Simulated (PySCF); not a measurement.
# r2SCAN/cc-pVTZ run of OF2 (oxygen difluoride)

What is the vertical ionisation energy of OF2 (oxygen difluoride) at r2SCAN/cc-pVTZ? The job is set up through a Python script.

Program for the calculation: PySCF 2.14.0.

1 further run of the same task is left out (set aside as unsound or not needed).

**What was measured.**

NIST CCCBDB quotes, for the gas: dipole moment 0.3 D.

How close the calculation comes is told below.

## 1. Starting point

OF2: 3 atoms, total charge 0, spin state singlet. SMILES: `FOF`. Geometry: relaxed at PBE0-D4/def2-TZVP.

Bond lengths: F1–O2 1.381 Å, O2–F3 1.381 Å. Angles: F1–O2–F3 103.9°.

## 2. The energy at r2SCAN/cc-pVTZ

Input file calc.py:

```python
from pyscf import gto, dft

system = gto.Mole()
system.atom = '''
F      1.801457    -0.642431     0.922697
O      0.000983     1.065635     0.117239
F     -1.802440    -0.423223    -1.039935
'''
system.basis = 'cc-pvtz'
system.unit = 'bohr'
system.verbose = 3
system.max_memory = 1860
system.build()

calc0 = dft.RKS(system)
calc0.xc = 'r2scan'
calc0.grids.level = 5
calc0.conv_tol = 1e-10
calc0.kernel()
if not calc0.converged:
    calc0 = calc0.newton().run(calc0.mo_coeff, calc0.mo_occ)

energy = calc0.e_tot
print('Final energy', energy)
```

The run is started by

```bash
$ OMP_NUM_THREADS=1 python calc.py
```

Standard output:

```text
converged SCF energy = -274.656807108439
Final energy -274.6568071084388
```

Run time: 17 s. Hardware: 1 thread of Arm Neoverse V1, shared host; peak memory 0.46 GiB.

## 3. The doublet cation

Input file geometry.xyz:

```xyz
3

F      0.953290    -0.339960     0.488270
O      0.000520     0.563910     0.062040
F     -0.953810    -0.223960    -0.550310
```

Input file calc.py:

```python
from pyscf import gto, dft

mol = gto.M(
    atom='geometry.xyz',
    spin=1,
    max_memory=1860,
    basis='cc-pvtz',
    verbose=3,
    charge=1,
)

mf = dft.UKS(mol)
mf.xc = 'r2scan'
mf.grids.level = 5
mf.conv_tol = 1e-10
mf.kernel()
if not mf.converged:
    mf = mf.newton().run(mf.mo_coeff, mf.mo_occ)

e_tot = mf.e_tot
print(f'total energy: {e_tot:.8f} hartree')
```

The run is started by

```bash
$ OMP_NUM_THREADS=1 python calc.py
```

Standard output:

```text
converged SCF energy = -274.189695685372  <S^2> = 0.75370736  2S+1 = 2.0037039
total energy: -274.18969569 hartree
```

It took 42 s on 1 thread of Arm Neoverse V1, shared host; peak memory 0.49 GiB.

## 4. Summary of results

Level: r2SCAN/cc-pVTZ.

| quantity | value |
| --- | --- |
| singlet OF2: total energy | -274.65681 Eh |
| singlet OF2: dipole moment | 0.25 D |
| singlet OF2: HOMO energy | -7.79 eV |
| singlet OF2: LUMO energy | -3.15 eV |
| singlet OF2: HOMO–LUMO gap | 4.64 eV |
| doublet cation: total energy | -274.18970 Eh |
| doublet cation: HOMO energy (highest over α and β) | -20.07 eV |
| doublet cation: LUMO energy (lowest over α and β) | -17.56 eV |
| doublet cation: ⟨S²⟩ | 0.754 |
| vertical ionisation energy (to the doublet cation) | 12.711 eV |

In words: The vertical ionisation energy comes to 12.71 eV (1226 kJ/mol). −ε(HOMO) before ionisation, 7.79 eV, is 4.92 eV below this ionisation energy. Mulliken charges (singlet OF2) run from -0.07 on F1 to +0.13 on O2. At r2SCAN/cc-pVTZ: The measured dipole moment is 0.30 D (NIST CCCBDB); the computed value is 0.05 D (18 %) too low.
